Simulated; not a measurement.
# NH3 (triplet): SPW92, PBE, r2SCAN, PBE0 over a scan of the distance H1–H2 along a hydrogen transfer, 6-31G, part 2 of 3

Gaussian basis; 6-31G, all electrons in the functionals.

## Step 17: PBE, 1.121 Å

Contents of in.yaml:

```yaml
crystal:
  periodic: [false, false, false]
  atoms:
    - {symbol: H, position_ang: [-2.119721, 0.059434, 0.000000]}
    - {symbol: H, position_ang: [-0.998721, 0.059434, 0.000000]}
    - {symbol: N, position_ang: [0.191279, 0.059434, 0.000000]}
    - {symbol: H, position_ang: [0.460361, -0.944792, 0.000000]}
basis:
  gaussian: {orbitals: 6-31G}
magnetization: {spin_polarized: true, initial_magnetization: 2}
hamiltonian: {xc: {name: PBE}}
output: {orbitals: {seedname: orbitals}}
```

Command:

```sh
$ dft run in.yaml --threads 1 --pin off --events-out ev --progress --plain --max-ram 2393MiB
```

What it wrote, cut to the lines that bear on the results:

```text
Functional definition: PBE
  name "PBE"
  cite "Perdew, Burke & Ernzerhof, Phys. Rev. Lett. 77, 3865 (1996) doi:10.1103/PhysRevLett.77.3865"
  parent pbe
[...]
228 factors; integrals over basis functions are off by at most 5.4e-4 eV
[...]
mean field -1531.42309600 eV, -56.2787607422 hartree, gradient 4.0e-5 eV, S^2 2.008007; 0 other end points of the search recorded, 0 dependent functions left out
reference -1531.42311420 eV, -56.2787614111 hartree; 6, 4 occupied and 9, 11 virtual orbitals, 228 factors
Total energy: -1531.42311420 eV, -56.2787614111 hartree
```

It took 0.42 s on 1 thread of Intel Xeon Platinum 8259CL at 2.50GHz, shared host.

From the report: ⟨S²⟩ of the determinant 2.008 (pure triplet: 2.00).

From 0.745 Å: +0.249 eV.

## Step 18: PBE, 1.196 Å

Contents of in.yaml:

```yaml
crystal:
  periodic: [false, false, false]
  atoms:
    - {symbol: H, position_ang: [-2.124160, 0.059434, 0.000000]}
    - {symbol: H, position_ang: [-0.928160, 0.059434, 0.000000]}
    - {symbol: N, position_ang: [0.186840, 0.059434, 0.000000]}
    - {symbol: H, position_ang: [0.455922, -0.944792, 0.000000]}
basis:
  gaussian: {orbitals: 6-31G}
magnetization: {spin_polarized: true, initial_magnetization: 2}
hamiltonian: {xc: {name: PBE}}
output: {orbitals: {seedname: orbitals}}
```

Launched as before.

What it wrote, cut to the lines that bear on the results:

```text
Functional definition: PBE
  name "PBE"
  cite "Perdew, Burke & Ernzerhof, Phys. Rev. Lett. 77, 3865 (1996) doi:10.1103/PhysRevLett.77.3865"
  parent pbe
[...]
228 factors; integrals over basis functions are off by at most 4.5e-4 eV
[...]
mean field -1531.40385746 eV, -56.2780537388 hartree, gradient 2.5e-5 eV, S^2 2.006564; 0 other end points of the search recorded, 0 dependent functions left out
reference -1531.40387610 eV, -56.2780544237 hartree; 6, 4 occupied and 9, 11 virtual orbitals, 228 factors
Total energy: -1531.40387610 eV, -56.2780544237 hartree
```

Run time: 0.39 s. Hardware: 1 thread of Intel Xeon Platinum 8259CL at 2.50GHz, shared host.

From the report: ⟨S²⟩ of the determinant 2.007 (pure triplet: 2.00).

From 0.745 Å: +0.269 eV.

## Step 19: PBE, 1.271 Å

Contents of in.yaml:

```yaml
crystal:
  periodic: [false, false, false]
  atoms:
    - {symbol: H, position_ang: [-2.128599, 0.059434, 0.000000]}
    - {symbol: H, position_ang: [-0.857599, 0.059434, 0.000000]}
    - {symbol: N, position_ang: [0.182401, 0.059434, 0.000000]}
    - {symbol: H, position_ang: [0.451483, -0.944792, 0.000000]}
basis:
  gaussian: {orbitals: 6-31G}
magnetization: {spin_polarized: true, initial_magnetization: 2}
hamiltonian: {xc: {name: PBE}}
output: {orbitals: {seedname: orbitals}}
```

Launched as before.

What it wrote, cut to the lines that bear on the results:

```text
Functional definition: PBE
  name "PBE"
  cite "Perdew, Burke & Ernzerhof, Phys. Rev. Lett. 77, 3865 (1996) doi:10.1103/PhysRevLett.77.3865"
  parent pbe
[...]
228 factors; integrals over basis functions are off by at most 3.5e-4 eV
[...]
mean field -1531.32327465 eV, -56.2750923751 hartree, gradient 2.4e-5 eV, S^2 2.004978; 0 other end points of the search recorded, 0 dependent functions left out
reference -1531.32329365 eV, -56.2750930736 hartree; 6, 4 occupied and 9, 11 virtual orbitals, 228 factors
Total energy: -1531.32329365 eV, -56.2750930736 hartree
```

Wall time 0.39 s (1 thread of Intel Xeon Platinum 8259CL at 2.50GHz, shared host).

From the report: ⟨S²⟩ of the determinant 2.005 (pure triplet: 2.00).

From 0.745 Å: +0.349 eV.

## Step 20: r2SCAN, 0.693 Å

Contents of in.yaml:

```yaml
crystal:
  periodic: [false, false, false]
  atoms:
    - {symbol: H, position_ang: [-2.094390, 0.059434, 0.000000]}
    - {symbol: H, position_ang: [-1.401390, 0.059434, 0.000000]}
    - {symbol: N, position_ang: [0.216610, 0.059434, 0.000000]}
    - {symbol: H, position_ang: [0.485692, -0.944792, 0.000000]}
basis:
  gaussian: {orbitals: 6-31G}
magnetization: {spin_polarized: true, initial_magnetization: 2}
hamiltonian: {xc: {name: r2SCAN}}
```

The command is unchanged.

What it wrote, cut to the lines that bear on the results:

```text
Functional definition: r2SCAN
  name "r2SCAN"
  cite "Furness, Kaplan, Ning, Perdew & Sun, J. Phys. Chem. Lett. 11, 8208 (2020) doi:10.1021/acs.jpclett.0c02405"
  cite "Furness, Kaplan, Ning, Perdew & Sun, J. Phys. Chem. Lett. 11, 9248 (2020) doi:10.1021/acs.jpclett.0c03077"
  parent r2scan
[...]
228 factors; integrals over basis functions are off by at most 1.3e-3 eV
[...]
mean field -1532.79219996 eV, -56.3290743846 hartree, gradient 8.9e-5 eV, S^2 2.007956; 0 other end points of the search recorded, 0 dependent functions left out
reference -1532.79220447 eV, -56.3290745505 hartree; 6, 4 occupied and 9, 11 virtual orbitals, 228 factors
Total energy: -1532.79220447 eV, -56.3290745505 hartree
```

Wall time 0.81 s (1 thread of Intel Xeon Platinum 8259CL at 2.50GHz, shared host).

From the report: ⟨S²⟩ of the determinant 2.008 (pure triplet: 2.00).

## Step 21: r2SCAN, 0.745 Å

Contents of in.yaml:

```yaml
crystal:
  periodic: [false, false, false]
  atoms:
    - {symbol: H, position_ang: [-2.097468, 0.059434, 0.000000]}
    - {symbol: H, position_ang: [-1.352468, 0.059434, 0.000000]}
    - {symbol: N, position_ang: [0.213532, 0.059434, 0.000000]}
    - {symbol: H, position_ang: [0.482614, -0.944792, 0.000000]}
basis:
  gaussian: {orbitals: 6-31G}
magnetization: {spin_polarized: true, initial_magnetization: 2}
hamiltonian: {xc: {name: r2SCAN}}
```

The command is unchanged.

What it wrote, cut to the lines that bear on the results:

```text
Functional definition: r2SCAN
  name "r2SCAN"
  cite "Furness, Kaplan, Ning, Perdew & Sun, J. Phys. Chem. Lett. 11, 8208 (2020) doi:10.1021/acs.jpclett.0c02405"
  cite "Furness, Kaplan, Ning, Perdew & Sun, J. Phys. Chem. Lett. 11, 9248 (2020) doi:10.1021/acs.jpclett.0c03077"
  parent r2scan
[...]
228 factors; integrals over basis functions are off by at most 1.2e-3 eV
[...]
mean field -1532.85322031 eV, -56.3313168413 hartree, gradient 1.3e-5 eV, S^2 2.008822; 0 other end points of the search recorded, 0 dependent functions left out
reference -1532.85322482 eV, -56.3313170069 hartree; 6, 4 occupied and 9, 11 virtual orbitals, 228 factors
Total energy: -1532.85322482 eV, -56.3313170069 hartree
```

Wall time 1.5 s (1 thread of Intel Xeon Platinum 8259CL at 2.50GHz, shared host).

From the report: ⟨S²⟩ of the determinant 2.009 (pure triplet: 2.00).

## Step 22: r2SCAN, 0.820 Å

Contents of in.yaml:

```yaml
crystal:
  periodic: [false, false, false]
  atoms:
    - {symbol: H, position_ang: [-2.101907, 0.059434, 0.000000]}
    - {symbol: H, position_ang: [-1.281907, 0.059434, 0.000000]}
    - {symbol: N, position_ang: [0.209093, 0.059434, 0.000000]}
    - {symbol: H, position_ang: [0.478175, -0.944792, 0.000000]}
basis:
  gaussian: {orbitals: 6-31G}
magnetization: {spin_polarized: true, initial_magnetization: 2}
hamiltonian: {xc: {name: r2SCAN}}
```

Launched as before.

What it wrote, cut to the lines that bear on the results:

```text
Functional definition: r2SCAN
  name "r2SCAN"
  cite "Furness, Kaplan, Ning, Perdew & Sun, J. Phys. Chem. Lett. 11, 8208 (2020) doi:10.1021/acs.jpclett.0c02405"
  cite "Furness, Kaplan, Ning, Perdew & Sun, J. Phys. Chem. Lett. 11, 9248 (2020) doi:10.1021/acs.jpclett.0c03077"
  parent r2scan
[...]
228 factors; integrals over basis functions are off by at most 1.0e-3 eV
[...]
mean field -1532.81337863 eV, -56.3298526865 hartree, gradient 2.4e-5 eV, S^2 2.010706; 0 other end points of the search recorded, 0 dependent functions left out
reference -1532.81338312 eV, -56.3298528516 hartree; 6, 4 occupied and 9, 11 virtual orbitals, 228 factors
Total energy: -1532.81338312 eV, -56.3298528516 hartree
```

Run time: 0.87 s. Hardware: 1 thread of Intel Xeon Platinum 8259CL at 2.50GHz, shared host.

From the report: ⟨S²⟩ of the determinant 2.011 (pure triplet: 2.00).

From 0.745 Å: +0.040 eV.

## Step 23: r2SCAN, 0.895 Å

Contents of in.yaml:

```yaml
crystal:
  periodic: [false, false, false]
  atoms:
    - {symbol: H, position_ang: [-2.106345, 0.059434, 0.000000]}
    - {symbol: H, position_ang: [-1.211345, 0.059434, 0.000000]}
    - {symbol: N, position_ang: [0.204655, 0.059434, 0.000000]}
    - {symbol: H, position_ang: [0.473736, -0.944792, 0.000000]}
basis:
  gaussian: {orbitals: 6-31G}
magnetization: {spin_polarized: true, initial_magnetization: 2}
hamiltonian: {xc: {name: r2SCAN}}
```

Launched as before.

What it wrote, cut to the lines that bear on the results:

```text
Functional definition: r2SCAN
  name "r2SCAN"
  cite "Furness, Kaplan, Ning, Perdew & Sun, J. Phys. Chem. Lett. 11, 8208 (2020) doi:10.1021/acs.jpclett.0c02405"
  cite "Furness, Kaplan, Ning, Perdew & Sun, J. Phys. Chem. Lett. 11, 9248 (2020) doi:10.1021/acs.jpclett.0c03077"
  parent r2scan
[...]
228 factors; integrals over basis functions are off by at most 8.3e-4 eV
[...]
mean field -1532.70794389 eV, -56.3259780312 hartree, gradient 3.8e-5 eV, S^2 2.013267; 0 other end points of the search recorded, 0 dependent functions left out
reference -1532.70794838 eV, -56.3259781962 hartree; 6, 4 occupied and 9, 11 virtual orbitals, 228 factors
Total energy: -1532.70794838 eV, -56.3259781962 hartree
```

Run time: 0.84 s. Hardware: 1 thread of Intel Xeon Platinum 8259CL at 2.50GHz, shared host.

From the report: ⟨S²⟩ of the determinant 2.013 (pure triplet: 2.00).

From 0.745 Å: +0.145 eV.

## Step 24: r2SCAN, 0.970 Å

Contents of in.yaml:

```yaml
crystal:
  periodic: [false, false, false]
  atoms:
    - {symbol: H, position_ang: [-2.110784, 0.059434, 0.000000]}
    - {symbol: H, position_ang: [-1.140784, 0.059434, 0.000000]}
    - {symbol: N, position_ang: [0.200216, 0.059434, 0.000000]}
    - {symbol: H, position_ang: [0.469298, -0.944792, 0.000000]}
basis:
  gaussian: {orbitals: 6-31G}
magnetization: {spin_polarized: true, initial_magnetization: 2}
hamiltonian: {xc: {name: r2SCAN}}
```

The command is unchanged.

What it wrote, cut to the lines that bear on the results:

```text
Functional definition: r2SCAN
  name "r2SCAN"
  cite "Furness, Kaplan, Ning, Perdew & Sun, J. Phys. Chem. Lett. 11, 8208 (2020) doi:10.1021/acs.jpclett.0c02405"
  cite "Furness, Kaplan, Ning, Perdew & Sun, J. Phys. Chem. Lett. 11, 9248 (2020) doi:10.1021/acs.jpclett.0c03077"
  parent r2scan
[...]
228 factors; integrals over basis functions are off by at most 7.0e-4 eV
[...]
mean field -1532.60545571 eV, -56.3222116599 hartree, gradient 5.1e-5 eV, S^2 2.015817; 0 other end points of the search recorded, 0 dependent functions left out
reference -1532.60546022 eV, -56.3222118257 hartree; 6, 4 occupied and 9, 11 virtual orbitals, 228 factors
Total energy: -1532.60546022 eV, -56.3222118257 hartree
```

It took 0.81 s on 1 thread of Intel Xeon Platinum 8259CL at 2.50GHz, shared host.

From the report: ⟨S²⟩ of the determinant 2.016 (pure triplet: 2.00).

From 0.745 Å: +0.248 eV.

## Step 25: r2SCAN, 1.046 Å

Contents of in.yaml:

```yaml
crystal:
  periodic: [false, false, false]
  atoms:
    - {symbol: H, position_ang: [-2.115282, 0.059434, 0.000000]}
    - {symbol: H, position_ang: [-1.069282, 0.059434, 0.000000]}
    - {symbol: N, position_ang: [0.195718, 0.059434, 0.000000]}
    - {symbol: H, position_ang: [0.464799, -0.944792, 0.000000]}
basis:
  gaussian: {orbitals: 6-31G}
magnetization: {spin_polarized: true, initial_magnetization: 2}
hamiltonian: {xc: {name: r2SCAN}}
```

Same command.

What it wrote, cut to the lines that bear on the results:

```text
Functional definition: r2SCAN
  name "r2SCAN"
  cite "Furness, Kaplan, Ning, Perdew & Sun, J. Phys. Chem. Lett. 11, 8208 (2020) doi:10.1021/acs.jpclett.0c02405"
  cite "Furness, Kaplan, Ning, Perdew & Sun, J. Phys. Chem. Lett. 11, 9248 (2020) doi:10.1021/acs.jpclett.0c03077"
  parent r2scan
[...]
228 factors; integrals over basis functions are off by at most 6.1e-4 eV
[...]
mean field -1532.54643489 eV, -56.3200426849 hartree, gradient 4.8e-5 eV, S^2 2.016814; 0 other end points of the search recorded, 0 dependent functions left out
reference -1532.54643945 eV, -56.3200428524 hartree; 6, 4 occupied and 9, 11 virtual orbitals, 228 factors
Total energy: -1532.54643945 eV, -56.3200428524 hartree
```

It took 0.78 s on 1 thread of Intel Xeon Platinum 8259CL at 2.50GHz, shared host.

From the report: ⟨S²⟩ of the determinant 2.017 (pure triplet: 2.00).

From 0.745 Å: +0.307 eV.

## Step 26: r2SCAN, 1.121 Å

Contents of in.yaml:

```yaml
crystal:
  periodic: [false, false, false]
  atoms:
    - {symbol: H, position_ang: [-2.119721, 0.059434, 0.000000]}
    - {symbol: H, position_ang: [-0.998721, 0.059434, 0.000000]}
    - {symbol: N, position_ang: [0.191279, 0.059434, 0.000000]}
    - {symbol: H, position_ang: [0.460361, -0.944792, 0.000000]}
basis:
  gaussian: {orbitals: 6-31G}
magnetization: {spin_polarized: true, initial_magnetization: 2}
hamiltonian: {xc: {name: r2SCAN}}
```

The command is unchanged.

What it wrote, cut to the lines that bear on the results:

```text
Functional definition: r2SCAN
  name "r2SCAN"
  cite "Furness, Kaplan, Ning, Perdew & Sun, J. Phys. Chem. Lett. 11, 8208 (2020) doi:10.1021/acs.jpclett.0c02405"
  cite "Furness, Kaplan, Ning, Perdew & Sun, J. Phys. Chem. Lett. 11, 9248 (2020) doi:10.1021/acs.jpclett.0c03077"
  parent r2scan
[...]
228 factors; integrals over basis functions are off by at most 5.4e-4 eV
[...]
mean field -1532.53814079 eV, -56.3197378823 hartree, gradient 4.5e-5 eV, S^2 2.015171; 0 other end points of the search recorded, 0 dependent functions left out
reference -1532.53814540 eV, -56.3197380517 hartree; 6, 4 occupied and 9, 11 virtual orbitals, 228 factors
Total energy: -1532.53814540 eV, -56.3197380517 hartree
```

Run time: 0.84 s. Hardware: 1 thread of Intel Xeon Platinum 8259CL at 2.50GHz, shared host.

From the report: ⟨S²⟩ of the determinant 2.015 (pure triplet: 2.00).

From 0.745 Å: +0.315 eV.

## Step 27: r2SCAN, 1.196 Å

Contents of in.yaml:

```yaml
crystal:
  periodic: [false, false, false]
  atoms:
    - {symbol: H, position_ang: [-2.124160, 0.059434, 0.000000]}
    - {symbol: H, position_ang: [-0.928160, 0.059434, 0.000000]}
    - {symbol: N, position_ang: [0.186840, 0.059434, 0.000000]}
    - {symbol: H, position_ang: [0.455922, -0.944792, 0.000000]}
basis:
  gaussian: {orbitals: 6-31G}
magnetization: {spin_polarized: true, initial_magnetization: 2}
hamiltonian: {xc: {name: r2SCAN}}
output: {forces: true}
```

Same command.

What it wrote:

```text
Functional definition: r2SCAN
  name "r2SCAN"
  cite "Furness, Kaplan, Ning, Perdew & Sun, J. Phys. Chem. Lett. 11, 8208 (2020) doi:10.1021/acs.jpclett.0c02405"
  cite "Furness, Kaplan, Ning, Perdew & Sun, J. Phys. Chem. Lett. 11, 9248 (2020) doi:10.1021/acs.jpclett.0c03077"
  parent r2scan
  parameter k0 = 0.174
  parameter k1 = 0.065
  parameter a1 = 4.9479
  exchange = r2scan_x(k0 = k0, k1 = k1, a1 = a1)
  correlation = r2scan_c
228 factors; integrals over basis functions are off by at most 4.5e-4 eV
mean field evaluation 1: about -1530.3867 eV, gradient 2.1e1 eV
mean field evaluation 2: about -1524.2821 eV, gradient 3.7e1 eV
mean field evaluation 4: about -1532.5428 eV, gradient 7.3e-1 eV
mean field evaluation 8: about -1532.5442 eV, gradient 3.3e-3 eV
mean field -1532.54421877 eV, -56.3199612439 hartree, gradient 5.5e-5 eV, S^2 2.011886; 0 other end points of the search recorded, 0 dependent functions left out
the calculation of the forces begins
reference -1532.54422342 eV, -56.3199614150 hartree; 6, 4 occupied and 9, 11 virtual orbitals, 228 factors
Total energy: -1532.54422342 eV, -56.3199614150 hartree
Atom 0 at    -2.124160     0.059434     0.000000 Å, force     0.032697    -0.134474     0.000000 eV/Å
Atom 1 at    -0.928160     0.059434     0.000000 Å, force    -0.108983     0.195846    -0.000000 eV/Å
Atom 2 at     0.186840     0.059434     0.000000 Å, force     0.088849     0.235133     0.000000 eV/Å
Atom 3 at     0.455922    -0.944792     0.000000 Å, force    -0.012562    -0.296505     0.000000 eV/Å
Dipole moment:    -0.110898    -0.371935     0.000000 e Å
```

Run time: 0.9 s. Hardware: 1 thread of Intel Xeon Platinum 8259CL at 2.50GHz, shared host.

From the report: ⟨S²⟩ of the determinant 2.012 (pure triplet: 2.00).

From 0.745 Å: +0.309 eV.

## Step 28: r2SCAN, 1.271 Å

Contents of in.yaml:

```yaml
crystal:
  periodic: [false, false, false]
  atoms:
    - {symbol: H, position_ang: [-2.128599, 0.059434, 0.000000]}
    - {symbol: H, position_ang: [-0.857599, 0.059434, 0.000000]}
    - {symbol: N, position_ang: [0.182401, 0.059434, 0.000000]}
    - {symbol: H, position_ang: [0.451483, -0.944792, 0.000000]}
basis:
  gaussian: {orbitals: 6-31G}
magnetization: {spin_polarized: true, initial_magnetization: 2}
hamiltonian: {xc: {name: r2SCAN}}
output: {forces: true}
```

Same command.

What it wrote:

```text
Functional definition: r2SCAN
  name "r2SCAN"
  cite "Furness, Kaplan, Ning, Perdew & Sun, J. Phys. Chem. Lett. 11, 8208 (2020) doi:10.1021/acs.jpclett.0c02405"
  cite "Furness, Kaplan, Ning, Perdew & Sun, J. Phys. Chem. Lett. 11, 9248 (2020) doi:10.1021/acs.jpclett.0c03077"
  parent r2scan
  parameter k0 = 0.174
  parameter k1 = 0.065
  parameter a1 = 4.9479
  exchange = r2scan_x(k0 = k0, k1 = k1, a1 = a1)
  correlation = r2scan_c
228 factors; integrals over basis functions are off by at most 3.5e-4 eV
mean field evaluation 1: about -1530.1682 eV, gradient 2.2e1 eV
mean field evaluation 2: about -1523.1684 eV, gradient 3.9e1 eV
mean field evaluation 4: about -1532.4928 eV, gradient 5.7e-1 eV
mean field evaluation 8: about -1532.4919 eV, gradient 2.4e-3 eV
mean field -1532.49194543 eV, -56.3180402342 hartree, gradient 2.9e-5 eV, S^2 2.008646; 0 other end points of the search recorded, 0 dependent functions left out
the calculation of the forces begins
reference -1532.49195014 eV, -56.3180404071 hartree; 6, 4 occupied and 9, 11 virtual orbitals, 228 factors
Total energy: -1532.49195014 eV, -56.3180404071 hartree
Atom 0 at    -2.128599     0.059434     0.000000 Å, force    -0.236847    -0.119471    -0.000000 eV/Å
Atom 1 at    -0.857599     0.059434     0.000000 Å, force    -1.520580     0.275233     0.000000 eV/Å
Atom 2 at     0.182401     0.059434     0.000000 Å, force     1.699126     0.024120    -0.000000 eV/Å
Atom 3 at     0.451483    -0.944792     0.000000 Å, force     0.058301    -0.179882    -0.000000 eV/Å
Dipole moment:    -0.147545    -0.376488     0.000000 e Å
```

Wall time 0.93 s (1 thread of Intel Xeon Platinum 8259CL at 2.50GHz, shared host).

From the report: ⟨S²⟩ of the determinant 2.009 (pure triplet: 2.00).

From 0.745 Å: +0.361 eV.

## Step 29: PBE0, 0.693 Å

Contents of in.yaml:

```yaml
crystal:
  periodic: [false, false, false]
  atoms:
    - {symbol: H, position_ang: [-2.094390, 0.059434, 0.000000]}
    - {symbol: H, position_ang: [-1.401390, 0.059434, 0.000000]}
    - {symbol: N, position_ang: [0.216610, 0.059434, 0.000000]}
    - {symbol: H, position_ang: [0.485692, -0.944792, 0.000000]}
basis:
  gaussian: {orbitals: 6-31G}
magnetization: {spin_polarized: true, initial_magnetization: 2}
hamiltonian: {xc: {name: PBE0}}
output: {orbitals: {seedname: orbitals}}
```

The command is unchanged.

What it wrote, cut to the lines that bear on the results:

```text
Functional definition: PBE0
  name "PBE0"
  cite "Adamo & Barone, J. Chem. Phys. 110, 6158 (1999) doi:10.1063/1.478522"
  cite "Perdew, Burke & Ernzerhof, Phys. Rev. Lett. 77, 3865 (1996) doi:10.1103/PhysRevLett.77.3865"
  parent pbe
[...]
228 factors; integrals over basis functions are off by at most 1.3e-3 eV
[...]
mean field -1531.79659197 eV, -56.2924864659 hartree, gradient 4.4e-5 eV, S^2 2.005846; 0 other end points of the search recorded, 0 dependent functions left out
reference -1531.79660315 eV, -56.2924868766 hartree; 6, 4 occupied and 9, 11 virtual orbitals, 228 factors
Total energy: -1531.79660315 eV, -56.2924868766 hartree
```

It took 0.36 s on 1 thread of Intel Xeon Platinum 8259CL at 2.50GHz, shared host.

From the report: ⟨S²⟩ of the determinant 2.006 (pure triplet: 2.00).

## Step 30: PBE0, 0.745 Å

Contents of in.yaml:

```yaml
crystal:
  periodic: [false, false, false]
  atoms:
    - {symbol: H, position_ang: [-2.097468, 0.059434, 0.000000]}
    - {symbol: H, position_ang: [-1.352468, 0.059434, 0.000000]}
    - {symbol: N, position_ang: [0.213532, 0.059434, 0.000000]}
    - {symbol: H, position_ang: [0.482614, -0.944792, 0.000000]}
basis:
  gaussian: {orbitals: 6-31G}
magnetization: {spin_polarized: true, initial_magnetization: 2}
hamiltonian: {xc: {name: PBE0}}
output: {orbitals: {seedname: orbitals}}
```

The command is unchanged.

What it wrote, cut to the lines that bear on the results:

```text
Functional definition: PBE0
  name "PBE0"
  cite "Adamo & Barone, J. Chem. Phys. 110, 6158 (1999) doi:10.1063/1.478522"
  cite "Perdew, Burke & Ernzerhof, Phys. Rev. Lett. 77, 3865 (1996) doi:10.1103/PhysRevLett.77.3865"
  parent pbe
[...]
228 factors; integrals over basis functions are off by at most 1.2e-3 eV
[...]
mean field -1531.85125422 eV, -56.2944952664 hartree, gradient 6.4e-5 eV, S^2 2.006750; 0 other end points of the search recorded, 0 dependent functions left out
reference -1531.85126558 eV, -56.2944956839 hartree; 6, 4 occupied and 9, 11 virtual orbitals, 228 factors
Total energy: -1531.85126558 eV, -56.2944956839 hartree
```

Wall time 0.39 s (1 thread of Intel Xeon Platinum 8259CL at 2.50GHz, shared host).

From the report: ⟨S²⟩ of the determinant 2.007 (pure triplet: 2.00).

[end of part 2 of 3]
